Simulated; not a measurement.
# Data sheet: CoSi2 (DFT)

CoSi2:
```
CoSi2
1.0
    0.00000     2.63709     2.63709
    2.63709     0.00000     2.63709
    2.63709     2.63709     0.00000
Co Si
1 2
Cartesian
  0.00000   0.00000   0.00000
  3.95564   3.95564   3.95564
  1.31855   1.31855   1.31855
```

Space group Fm-3m (No. 225), fluorite or antifluorite type; conventional cell a = 5.2742 Å, b = 5.2742 Å, c = 5.2742 Å, α = 90.00°, β = 90.00°, γ = 90.00°.

Method: plane-wave PAW LDA. Structure relaxed to zero pressure with the same functional. Other levels are named where they apply.

### Cell and energy

- Volume per atom: 12.23 Å³
- Density: 5.21 g/cm³
- Formation energy from the elements (no fitted shifts): -0.62 eV/atom

### Electronic structure

- Electronic character: metallic (no gap)
- Density of states at the Fermi level: 0.33 states/eV per atom (mean over ±0.08 eV)

### Mechanics

- Bulk modulus (Birch–Murnaghan fit): 2030 kbar
- Pressure derivative B′: 4.5
- Elastic constants (relaxed ions, GPa): C11 = 276, C12 = 168, C44 = 100.0
- Mechanical stability: stable (all eigenvalues of C positive)
- Hill bulk and shear moduli: 204 and 78.2 GPa
- Young's modulus: 208 GPa
- Poisson's ratio: 0.33
- Debye temperature from the elastic constants: 561 K

### Phonons

- Highest zone-centre frequency: 348 cm^-1
- Zone-centre stability: no imaginary mode at Γ

Measured values beside these (the calculation is for a static lattice, so differences also hold thermal and zero-point effects unless the basis says static lattice):

```tsv
quantity	measured	LDA	basis and source
a (Å)	5.365	5.274	room temperature; as given in Ganesh Hegde, R. Chris Bowen, Applied Physics Letters (2014), arXiv:1405.1317
ΔH_f (eV/atom)	-0.36	-0.62	room temperature; 298 K; as given in Amanda Wang, Ryan Kingsbury, Matthew McDermott et al., Scientific Reports (2021), doi:10.1038/s41598-021-94550-5
```

Symmetry was held in the LDA relaxation. The run is not spin-polarised. As this level gives no gap, shear constants depend on the k-mesh and smearing (Fermi–Dirac, 0.1 eV here). As this level gives no gap, phonon frequencies hold no LO–TO term and depend on the k-mesh and smearing (Fermi–Dirac, 0.1 eV here). The references are the lowest solids computed at this level, not always the standard phases.

Potentials: the earlier of the program's two PAW sets. The files were generated under PBE; for other functionals the program regenerates the frozen cores, and for LDA and PBEsol the local potential too.
